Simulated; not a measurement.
1T (CdI2-type) HfS₂, treated with r²SCAN (plane waves, PAW).

Run with plane-wave cutoff 560 eV, 12×12×6 k mesh (along the axes of the cell as run), Fermi–Dirac smearing 0.01 eV, scalar-relativistic PAW data made under PBE.

Cell (measured lattice):

```cif
data_HfS2
_chemical_formula_sum 'Hf1 S2'
_space_group_name_H-M_alt 'P-3m1'
_space_group_IT_number 164
_space_group_name_Hall '-P 3 2"'
_cell_length_a 3.63500
_cell_length_b 3.63500
_cell_length_c 5.83700
_cell_angle_alpha 90.000
_cell_angle_beta 90.000
_cell_angle_gamma 120.000
loop_
_atom_site_label
_atom_site_type_symbol
_atom_site_symmetry_multiplicity
_atom_site_Wyckoff_symbol
_atom_site_fract_x
_atom_site_fract_y
_atom_site_fract_z
_atom_site_occupancy
Hf1 Hf 1 a 0.00000 0.00000 0.00000 1
S1 S 2 d 0.33333 0.66667 0.24471 1
```

**Question.** Predict the band gap, smallest direct gap on the k points sampled and direct gap at Γ.

**Answer.** 
- band gap: 1.34 eV
- smallest direct gap on the k points sampled: 2.20 eV
- direct gap at Γ: 2.21 eV

Measured, for comparison: band gap 1.8 eV (temperature not stated, not corrected to a static lattice, fundamental, indirect, our sources range from 1.80 to 1.96; as tabulated in Rybak et al. (2022), arXiv:2210.12074).

Note: cell and atoms aren't relaxed at this level (largest force component 0.05 eV/Å, pressure 1.3 GPa).

Spin–orbit coupling is not included.

Static lattice: no zero-point or thermal effects.

It cost about 50 core-seconds (a rough figure) of CPU time.
